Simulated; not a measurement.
# C₂H (doublet): SPW92, PBE, r2SCAN, PBE0, B3LYP over a scan of the distance C1–C2, cc-pVDZ

Aim: run C₂H (doublet) with these functionals over a scan of the distance C1–C2, and hold them against the top wave-function level at the same points.

Method: cc-pVDZ, all electrons in the functionals; program: unnamed code, Gaussian basis.

The runs, in order: SPW92, PBE, r2SCAN, PBE0, B3LYP, at 1.093 Å; 1.200 Å; 1.320 Å; 1.617 Å; 2.187 Å; 3.181 Å.

2 further runs of the same task are left out: 2 for a known fault of the program.

## 1. The system

The geometry derives from a PBE0/def2-TZVP stationary point (not a proven minimum). One bond is set to the value named and the two fragments are kept rigid.

3 atoms, charge 0, spin multiplicity 2.

Atoms are counted from 1 here; the program's logs count them from 0.

Bond lengths: C1–C2 1.200 Å, C1–H3 1.066 Å. Angles: C2–C1–H3 180.0°.

No dispersion term is added. B3LYP takes the VWN-RPA correlation.

The geometry shown and the zero of energy belong to the point 1.200 Å. The yardstick, RCCSDTQ, and other wave-function levels (R restricted, U unrestricted, valence and pair active spaces) come from earlier runs.

## 2. SPW92, 1.093 Å

Input file in.yaml:

```yaml
crystal:
  periodic: [false, false, false]
  atoms:
    - {symbol: C, position_ang: [0.000000, 0.000000, 0.008994]}
    - {symbol: C, position_ang: [0.000000, 0.000000, -1.084006]}
    - {symbol: H, position_ang: [0.000000, 0.000000, 1.075011]}
basis:
  gaussian: {orbitals: cc-pVDZ}
magnetization: {spin_polarized: true, initial_magnetization: 1}
hamiltonian: {xc: {name: SPW92}}
```

Run with:

```sh
$ dft run in.yaml --threads 1 --pin off --events-out ev --progress --plain --max-ram 8192MiB --backend cpu
```

What it wrote, shortened:

```text
Functional definition: SPW92
  name "SPW92"
  cite "Dirac, Proc. Camb. Phil. Soc. 26, 376 (1930) doi:10.1017/S0305004100016108"
  cite "Slater, Phys. Rev. 81, 385 (1951) doi:10.1103/PhysRev.81.385"
  cite "Perdew & Wang, Phys. Rev. B 45, 13244 (1992) doi:10.1103/PhysRevB.45.13244"
[...]
418 factors; their error is unknown
[...]
mean field -2063.48720029 eV, -75.8317559286 hartree, gradient 2.4e-5 eV, S^2 0.761877; 4 other end points of the search recorded, 0 dependent functions left out
reference -2063.48721708 eV, -75.8317565460 hartree; 7, 6 occupied and 26, 27 virtual orbitals, 418 factors
Total energy: -2063.48721708 eV, -75.8317565460 hartree
```

Wall time 0.46 s (1 thread of AMD EPYC 7R13, shared host).

From the report: ⟨S²⟩ of the determinant 0.762 (pure doublet: 0.75).

## 3. SPW92, 1.200 Å

Input file in.yaml:

```yaml
crystal:
  periodic: [false, false, false]
  atoms:
    - {symbol: C, position_ang: [0.000000, 0.000000, 0.044733]}
    - {symbol: C, position_ang: [0.000000, 0.000000, -1.155483]}
    - {symbol: H, position_ang: [0.000000, 0.000000, 1.110750]}
basis:
  gaussian: {orbitals: cc-pVDZ}
magnetization: {spin_polarized: true, initial_magnetization: 1}
hamiltonian: {xc: {name: SPW92}}
```

The command is unchanged.

What it wrote, shortened:

```text
Functional definition: SPW92
  name "SPW92"
  cite "Dirac, Proc. Camb. Phil. Soc. 26, 376 (1930) doi:10.1017/S0305004100016108"
  cite "Slater, Phys. Rev. 81, 385 (1951) doi:10.1103/PhysRev.81.385"
  cite "Perdew & Wang, Phys. Rev. B 45, 13244 (1992) doi:10.1103/PhysRevB.45.13244"
[...]
418 factors; their error is unknown
[...]
mean field -2064.52355126 eV, -75.8698411245 hartree, gradient 7.1e-6 eV, S^2 0.768633; 4 other end points of the search recorded, 0 dependent functions left out
reference -2064.52356856 eV, -75.8698417601 hartree; 7, 6 occupied and 26, 27 virtual orbitals, 418 factors
Total energy: -2064.52356856 eV, -75.8698417601 hartree
```

Run time: 0.43 s. Hardware: 1 thread of AMD EPYC 7R13, shared host.

From the report: ⟨S²⟩ of the determinant 0.769 (pure doublet: 0.75).

## 4. SPW92, 1.320 Å

Input file in.yaml:

```yaml
crystal:
  periodic: [false, false, false]
  atoms:
    - {symbol: C, position_ang: [0.000000, 0.000000, 0.084661]}
    - {symbol: C, position_ang: [0.000000, 0.000000, -1.235339]}
    - {symbol: H, position_ang: [0.000000, 0.000000, 1.150678]}
basis:
  gaussian: {orbitals: cc-pVDZ}
magnetization: {spin_polarized: true, initial_magnetization: 1}
hamiltonian: {xc: {name: SPW92}}
```

Launched as before.

What it wrote, shortened:

```text
Functional definition: SPW92
  name "SPW92"
  cite "Dirac, Proc. Camb. Phil. Soc. 26, 376 (1930) doi:10.1017/S0305004100016108"
  cite "Slater, Phys. Rev. 81, 385 (1951) doi:10.1103/PhysRev.81.385"
  cite "Perdew & Wang, Phys. Rev. B 45, 13244 (1992) doi:10.1103/PhysRevB.45.13244"
[...]
418 factors; their error is unknown
[...]
mean field -2064.19253176 eV, -75.8576763821 hartree, gradient 4.4e-6 eV, S^2 0.755334; 10 other end points of the search recorded, 0 dependent functions left out
reference -2064.19254890 eV, -75.8576770121 hartree; 7, 6 occupied and 26, 27 virtual orbitals, 418 factors
Total energy: -2064.19254890 eV, -75.8576770121 hartree
```

Run time: 0.88 s. Hardware: 1 thread of AMD EPYC 7R13, shared host.

From the report: ⟨S²⟩ of the determinant 0.755 (pure doublet: 0.75).

From 1.200 Å: +0.331 eV.

## 5. SPW92, 1.617 Å

Input file in.yaml:

```yaml
crystal:
  periodic: [false, false, false]
  atoms:
    - {symbol: C, position_ang: [0.000000, 0.000000, 0.183661]}
    - {symbol: C, position_ang: [0.000000, 0.000000, -1.433339]}
    - {symbol: H, position_ang: [0.000000, 0.000000, 1.249678]}
basis:
  gaussian: {orbitals: cc-pVDZ}
magnetization: {spin_polarized: true, initial_magnetization: 1}
hamiltonian: {xc: {name: SPW92}}
```

Same command.

What it wrote, shortened:

```text
Functional definition: SPW92
  name "SPW92"
  cite "Dirac, Proc. Camb. Phil. Soc. 26, 376 (1930) doi:10.1017/S0305004100016108"
  cite "Slater, Phys. Rev. 81, 385 (1951) doi:10.1103/PhysRev.81.385"
  cite "Perdew & Wang, Phys. Rev. B 45, 13244 (1992) doi:10.1103/PhysRevB.45.13244"
[...]
418 factors; their error is unknown
[...]
mean field -2062.18444517 eV, -75.7838805613 hartree, gradient 2.0e-5 eV, S^2 0.753561; 4 other end points of the search recorded, 0 dependent functions left out
reference -2062.18446328 eV, -75.7838812269 hartree; 7, 6 occupied and 26, 27 virtual orbitals, 418 factors
Total energy: -2062.18446328 eV, -75.7838812269 hartree
```

It took 0.52 s on 1 thread of AMD EPYC 7R13, shared host.

From the report: ⟨S²⟩ of the determinant 0.754 (pure doublet: 0.75).

From 1.200 Å: +2.339 eV.

## 6. SPW92, 2.187 Å

Input file in.yaml:

```yaml
crystal:
  periodic: [false, false, false]
  atoms:
    - {symbol: C, position_ang: [0.000000, 0.000000, 0.373661]}
    - {symbol: C, position_ang: [0.000000, 0.000000, -1.813339]}
    - {symbol: H, position_ang: [0.000000, 0.000000, 1.439678]}
basis:
  gaussian: {orbitals: cc-pVDZ}
magnetization: {spin_polarized: true, initial_magnetization: 1}
hamiltonian: {xc: {name: SPW92}}
```

Same command.

What it wrote, shortened:

```text
Functional definition: SPW92
  name "SPW92"
  cite "Dirac, Proc. Camb. Phil. Soc. 26, 376 (1930) doi:10.1017/S0305004100016108"
  cite "Slater, Phys. Rev. 81, 385 (1951) doi:10.1103/PhysRev.81.385"
  cite "Perdew & Wang, Phys. Rev. B 45, 13244 (1992) doi:10.1103/PhysRevB.45.13244"
[...]
418 factors; their error is unknown
[...]
mean field -2057.89854669 eV, -75.6263766970 hartree, gradient 8.0e-5 eV, S^2 1.429852; 10 other end points of the search recorded, 0 dependent functions left out
reference -2057.89856605 eV, -75.6263774084 hartree; 7, 6 occupied and 26, 27 virtual orbitals, 418 factors
Total energy: -2057.89856605 eV, -75.6263774084 hartree
```

Run time: 1.1 s. Hardware: 1 thread of AMD EPYC 7R13, shared host.

From the report: ⟨S²⟩ of the determinant 1.430 (pure doublet: 0.75). The determinant is far from a pure spin state, so its energy mixes those of several spin states (harmless only where they are near-degenerate, as at dissociation).

From 1.200 Å: +6.625 eV.

## 7. SPW92, 3.181 Å

Input file in.yaml:

```yaml
crystal:
  periodic: [false, false, false]
  atoms:
    - {symbol: C, position_ang: [0.000000, 0.000000, 0.704994]}
    - {symbol: C, position_ang: [0.000000, 0.000000, -2.476006]}
    - {symbol: H, position_ang: [0.000000, 0.000000, 1.771011]}
basis:
  gaussian: {orbitals: cc-pVDZ}
magnetization: {spin_polarized: true, initial_magnetization: 1}
hamiltonian: {xc: {name: SPW92}}
```

The command is unchanged.

What it wrote, shortened:

```text
Functional definition: SPW92
  name "SPW92"
  cite "Dirac, Proc. Camb. Phil. Soc. 26, 376 (1930) doi:10.1017/S0305004100016108"
  cite "Slater, Phys. Rev. 81, 385 (1951) doi:10.1103/PhysRev.81.385"
  cite "Perdew & Wang, Phys. Rev. B 45, 13244 (1992) doi:10.1103/PhysRevB.45.13244"
[...]
418 factors; their error is unknown
[...]
mean field -2055.57103629 eV, -75.5408422674 hartree, gradient 2.8e-6 eV, S^2 1.761084; 15 other end points of the search recorded, 0 dependent functions left out
reference -2055.57105497 eV, -75.5408429542 hartree; 7, 6 occupied and 26, 27 virtual orbitals, 418 factors
Total energy: -2055.57105497 eV, -75.5408429542 hartree
```

It took 1.8 s on 1 thread of AMD EPYC 7R13, shared host.

From the report: ⟨S²⟩ of the determinant 1.761 (pure doublet: 0.75). The determinant is far from a pure spin state, so its energy mixes those of several spin states (harmless only where they are near-degenerate, as at dissociation).

From 1.200 Å: +8.953 eV.

## 8. PBE, 1.093 Å

Input file in.yaml:

```yaml
crystal:
  periodic: [false, false, false]
  atoms:
    - {symbol: C, position_ang: [0.000000, 0.000000, 0.008994]}
    - {symbol: C, position_ang: [0.000000, 0.000000, -1.084006]}
    - {symbol: H, position_ang: [0.000000, 0.000000, 1.075011]}
basis:
  gaussian: {orbitals: cc-pVDZ}
magnetization: {spin_polarized: true, initial_magnetization: 1}
hamiltonian: {xc: {name: PBE}}
output: {orbitals: {seedname: orbitals}}
```

The command is unchanged.

What it wrote, shortened:

```text
Functional definition: PBE
  name "PBE"
  cite "Perdew, Burke & Ernzerhof, Phys. Rev. Lett. 77, 3865 (1996) doi:10.1103/PhysRevLett.77.3865"
  parent pbe
[...]
418 factors; their error is unknown
[...]
mean field -2080.76477419 eV, -76.4666950586 hartree, gradient 7.3e-5 eV, S^2 0.763592; 4 other end points of the search recorded, 0 dependent functions left out
reference -2080.76479294 eV, -76.4666957476 hartree; 7, 6 occupied and 26, 27 virtual orbitals, 418 factors
Total energy: -2080.76479294 eV, -76.4666957476 hartree
```

Wall time 0.88 s (1 thread of AMD EPYC 7R13, shared host).

From the report: ⟨S²⟩ of the determinant 0.764 (pure doublet: 0.75).

## 9. PBE, 1.200 Å

Input file in.yaml:

```yaml
crystal:
  periodic: [false, false, false]
  atoms:
    - {symbol: C, position_ang: [0.000000, 0.000000, 0.044733]}
    - {symbol: C, position_ang: [0.000000, 0.000000, -1.155483]}
    - {symbol: H, position_ang: [0.000000, 0.000000, 1.110750]}
basis:
  gaussian: {orbitals: cc-pVDZ}
magnetization: {spin_polarized: true, initial_magnetization: 1}
hamiltonian: {xc: {name: PBE}}
output: {orbitals: {seedname: orbitals}}
```

Launched as before.

What it wrote, shortened:

```text
Functional definition: PBE
  name "PBE"
  cite "Perdew, Burke & Ernzerhof, Phys. Rev. Lett. 77, 3865 (1996) doi:10.1103/PhysRevLett.77.3865"
  parent pbe
[...]
418 factors; their error is unknown
[...]
mean field -2081.83746091 eV, -76.5061155682 hartree, gradient 1.4e-5 eV, S^2 0.771683; 4 other end points of the search recorded, 0 dependent functions left out
reference -2081.83748015 eV, -76.5061162753 hartree; 7, 6 occupied and 26, 27 virtual orbitals, 418 factors
Total energy: -2081.83748015 eV, -76.5061162753 hartree
```

It took 0.91 s on 1 thread of AMD EPYC 7R13, shared host.

From the report: ⟨S²⟩ of the determinant 0.772 (pure doublet: 0.75).

## 10. PBE, 1.320 Å

Input file in.yaml:

```yaml
crystal:
  periodic: [false, false, false]
  atoms:
    - {symbol: C, position_ang: [0.000000, 0.000000, 0.084661]}
    - {symbol: C, position_ang: [0.000000, 0.000000, -1.235339]}
    - {symbol: H, position_ang: [0.000000, 0.000000, 1.150678]}
basis:
  gaussian: {orbitals: cc-pVDZ}
magnetization: {spin_polarized: true, initial_magnetization: 1}
hamiltonian: {xc: {name: PBE}}
output: {orbitals: {seedname: orbitals}}
```

Launched as before.

What it wrote, shortened:

```text
Functional definition: PBE
  name "PBE"
  cite "Perdew, Burke & Ernzerhof, Phys. Rev. Lett. 77, 3865 (1996) doi:10.1103/PhysRevLett.77.3865"
  parent pbe
[...]
418 factors; their error is unknown
[...]
mean field -2081.59794370 eV, -76.4973134732 hartree, gradient 9.0e-6 eV, S^2 0.764323; 9 other end points of the search recorded, 0 dependent functions left out
reference -2081.59796236 eV, -76.4973141588 hartree; 7, 6 occupied and 26, 27 virtual orbitals, 418 factors
Total energy: -2081.59796236 eV, -76.4973141588 hartree
```

Wall time 2.2 s (1 thread of AMD EPYC 7R13, shared host).

From the report: ⟨S²⟩ of the determinant 0.764 (pure doublet: 0.75).

From 1.200 Å: +0.240 eV.

## 11. PBE, 1.617 Å

Input file in.yaml:

```yaml
crystal:
  periodic: [false, false, false]
  atoms:
    - {symbol: C, position_ang: [0.000000, 0.000000, 0.183661]}
    - {symbol: C, position_ang: [0.000000, 0.000000, -1.433339]}
    - {symbol: H, position_ang: [0.000000, 0.000000, 1.249678]}
basis:
  gaussian: {orbitals: cc-pVDZ}
magnetization: {spin_polarized: true, initial_magnetization: 1}
hamiltonian: {xc: {name: PBE}}
output: {orbitals: {seedname: orbitals}}
```

Launched as before.

What it wrote, shortened:

```text
Functional definition: PBE
  name "PBE"
  cite "Perdew, Burke & Ernzerhof, Phys. Rev. Lett. 77, 3865 (1996) doi:10.1103/PhysRevLett.77.3865"
  parent pbe
[...]
418 factors; their error is unknown
[...]
mean field -2079.77105016 eV, -76.4301763741 hartree, gradient 3.0e-5 eV, S^2 0.757200; 3 other end points of the search recorded, 0 dependent functions left out
reference -2079.77107005 eV, -76.4301771049 hartree; 7, 6 occupied and 26, 27 virtual orbitals, 418 factors
Total energy: -2079.77107005 eV, -76.4301771049 hartree
```

Run time: 0.67 s. Hardware: 1 thread of AMD EPYC 7R13, shared host.

From the report: ⟨S²⟩ of the determinant 0.757 (pure doublet: 0.75).

From 1.200 Å: +2.066 eV.

## 12. PBE, 2.187 Å

Input file in.yaml:

```yaml
crystal:
  periodic: [false, false, false]
  atoms:
    - {symbol: C, position_ang: [0.000000, 0.000000, 0.373661]}
    - {symbol: C, position_ang: [0.000000, 0.000000, -1.813339]}
    - {symbol: H, position_ang: [0.000000, 0.000000, 1.439678]}
basis:
  gaussian: {orbitals: cc-pVDZ}
magnetization: {spin_polarized: true, initial_magnetization: 1}
hamiltonian: {xc: {name: PBE}}
output: {orbitals: {seedname: orbitals}}
```

Launched as before.

What it wrote, shortened:

```text
Functional definition: PBE
  name "PBE"
  cite "Perdew, Burke & Ernzerhof, Phys. Rev. Lett. 77, 3865 (1996) doi:10.1103/PhysRevLett.77.3865"
  parent pbe
[...]
418 factors; their error is unknown
[...]
mean field -2075.83207361 eV, -76.2854216556 hartree, gradient 2.5e-5 eV, S^2 1.549159; 9 other end points of the search recorded, 0 dependent functions left out
reference -2075.83209549 eV, -76.2854224596 hartree; 7, 6 occupied and 26, 27 virtual orbitals, 418 factors
Total energy: -2075.83209549 eV, -76.2854224596 hartree
```

Run time: 2.1 s. Hardware: 1 thread of AMD EPYC 7R13, shared host.

From the report: ⟨S²⟩ of the determinant 1.549 (pure doublet: 0.75). The determinant is far from a pure spin state, so its energy mixes those of several spin states (harmless only where they are near-degenerate, as at dissociation).

From 1.200 Å: +6.005 eV.

## 13. PBE, 3.181 Å

Input file in.yaml:

```yaml
crystal:
  periodic: [false, false, false]
  atoms:
    - {symbol: C, position_ang: [0.000000, 0.000000, 0.704994]}
    - {symbol: C, position_ang: [0.000000, 0.000000, -2.476006]}
    - {symbol: H, position_ang: [0.000000, 0.000000, 1.771011]}
basis:
  gaussian: {orbitals: cc-pVDZ}
magnetization: {spin_polarized: true, initial_magnetization: 1}
hamiltonian: {xc: {name: PBE}}
output: {orbitals: {seedname: orbitals}}
```

The command is unchanged.

What it wrote, shortened:

```text
Functional definition: PBE
  name "PBE"
  cite "Perdew, Burke & Ernzerhof, Phys. Rev. Lett. 77, 3865 (1996) doi:10.1103/PhysRevLett.77.3865"
  parent pbe
[...]
418 factors; their error is unknown
[...]
mean field -2073.82129403 eV, -76.2115268689 hartree, gradient 2.1e-6 eV, S^2 1.754368; 16 other end points of the search recorded, 0 dependent functions left out
reference -2073.82131546 eV, -76.2115276566 hartree; 7, 6 occupied and 26, 27 virtual orbitals, 418 factors
Total energy: -2073.82131546 eV, -76.2115276566 hartree
```

It took 6 s on 1 thread of AMD EPYC 7R13, shared host.

From the report: ⟨S²⟩ of the determinant 1.754 (pure doublet: 0.75). The determinant is far from a pure spin state, so its energy mixes those of several spin states (harmless only where they are near-degenerate, as at dissociation).

From 1.200 Å: +8.016 eV.

(Continued in part 2 of 3.)
